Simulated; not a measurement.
## Property card for KTaO₃

KTaO3:
```cif
data_KO3Ta
_chemical_formula_sum 'K1 Ta1 O3'
_space_group_name_H-M_alt 'Pm-3m'
_space_group_IT_number 221
_space_group_name_Hall '-P 4 2 3'
_cell_length_a 3.98413
_cell_length_b 3.98413
_cell_length_c 3.98413
_cell_angle_alpha 90.000
_cell_angle_beta 90.000
_cell_angle_gamma 90.000
loop_
_atom_site_label
_atom_site_type_symbol
_atom_site_symmetry_multiplicity
_atom_site_Wyckoff_symbol
_atom_site_fract_x
_atom_site_fract_y
_atom_site_fract_z
_atom_site_occupancy
K1 K 1 b 0.50000 0.50000 0.50000 1
Ta1 Ta 1 a 0.00000 0.00000 0.00000 1
O1 O 3 d 0.00000 0.00000 0.50000 1
```

Space group Pm-3m (No. 221), cubic perovskite; conventional cell a = b = c = 3.9841 Å, α = β = γ = 90.00°.

Method: PBEsol (plane waves, PAW). The cell and atoms are relaxed at this level. Other levels are named where they apply.

**Cell and energy**

| Quantity | Value |
|---|---|
| Volume per atom | 12.65 Å³ |
| Density | 7.04 g/cm³ |
| Formation energy from the elements (no fitted shifts) | -2.70 eV/atom |

**Electronic structure**

| Property | Value |
|---|---|
| Band gap | 2.15 eV (indirect) |
| Valence-band maximum | at R |
| Conduction-band minimum | at Γ |
| Smallest direct gap on the standard path | 2.77 eV |
| Electron effective mass, band 1 of 3 at the edge | 6.1 along [100], 0.58 along [110], 0.45 along [111] (mₑ) |
| Electron effective mass, band 2 of 3 at the edge | 0.26 along [100], 0.45 along [110], 0.36 along [111] (mₑ) |
| Electron effective mass, band 3 of 3 at the edge | 0.26 along [100], 0.26 along [110], 0.36 along [111] (mₑ) |
| Electron effective mass with spin–orbit coupling, band 1 of 2 at the edge | 0.72 along [100], 0.50 along [110], 0.41 along [111] (mₑ) |
| Electron effective mass with spin–orbit coupling, band 2 of 2 at the edge | 0.26 along [100], 0.30 along [110], 0.35 along [111] (mₑ) |
| HSE06 gap on the PBEsol cell | 3.59 eV |
| Gap with spin–orbit coupling | 2.01 eV |

**Mechanics**

| Item | Result |
|---|---|
| Bulk modulus (Birch–Murnaghan fit) | 203 GPa |
| Pressure derivative B′ | 4.5 |
| Elastic constants (relaxed ions, GPa) | C11 = 455, C12 = 78.2, C44 = 99.9 |
| Mechanical stability | stable (all eigenvalues of C positive) |
| Hill bulk and shear moduli | 204 and 129 GPa |
| Young's modulus | 320 GPa |
| Poisson's ratio | 0.24 |
| Debye temperature from the elastic constants | 607 K |

**Dielectric response**

| Quantity | Value |
|---|---|
| Electronic dielectric constant ε∞ (DFPT) | 5.44 |
| Static dielectric constant ε0 (ions relaxed, cell fixed) | 400 |
| Born charges (a third of the trace) | K +1.15, Ta +8.71, O -3.29 e |

**Phonons**

| Property | Result |
|---|---|
| Highest zone-centre frequency (without LO–TO term) | 529 cm^-1 |
| Zone-centre stability | no imaginary mode at Γ |
| Dynamical stability on the path | stable (no imaginary branch) |
| Zero-point energy | 58.0 meV/atom |
| Vibrational entropy at 300 K | 22.3 J/(K·mol of atoms) |

Measured values beside these (the calculation is for a static lattice, so differences also hold thermal and zero-point effects unless the basis says static lattice):

| quantity | measured | PBEsol | basis and source |
|---|---|---|---|
| gap (eV) | 3.64 | 2.15 (2.01 with spin–orbit coupling); HSE06 3.59 | indirect; temperature not stated; as given in Burak Himmetoglu, Anderson Janotti, Journal of Physics Condensed Matter (2016), arXiv:1601.06205 |
| B₀ (GPa) | 220 | 203 | temperature not stated; as given in S. Tinte, M. G. Stachiotti, C. O. Rodriguez et al., Physical review. B, Condensed matter (1998), arXiv:cond-mat/9809379 |
| ε∞ | 4.59 | 5.44 | room temperature; 300 K; as given in Yoshimasa Fujii, Tunetaro Sakudo, Journal of the Physical Society of Japan (1976), doi:10.1143/jpsj.41.888 |
| C11 (GPa) | 431 | 455 | temperature not stated; as given in arXiv:2111.11352 |
| C12 (GPa) | 103 | 78.2 | temperature not stated; as given in arXiv:2111.11352 |
| C44 (GPa) | 109 | 99.9 | temperature not stated; as given in arXiv:2111.11352 |

The PBEsol relaxation kept the symmetry of its start. The run is not spin-polarised. The references are the lowest solids computed at this level, not always the standard phases (solids in place of the gases). Scalar-relativistic: spin–orbit coupling is off unless named, which matters more the heavier the elements.

Potentials: the earlier of the program's two PAW sets. The files were generated under PBE; for other functionals the program regenerates the frozen cores, and for LDA and PBEsol the local potential too.
